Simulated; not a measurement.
In PBE+D3(BJ) in a plane-wave PAW code, K in the bcc (W type) structure (Im-3m) relaxes to a = 5.161 Å.

Electronic character: metallic (no gap).

Measured, for comparison: a (Å) 5.212 [static lattice; 0 K; as given in Gábor I. Csonka, John P. Perdew, Adrienn Ruzsinszky et al., Physical Review B (2009), arXiv:0903.4037] against 5.161. The calculation is for a static lattice.

The cell was relaxed with PBE+D3(BJ) under the symmetry of its start. The pairwise dispersion correction was not fitted to metals.

Potentials: the earlier of the program's two PAW sets.
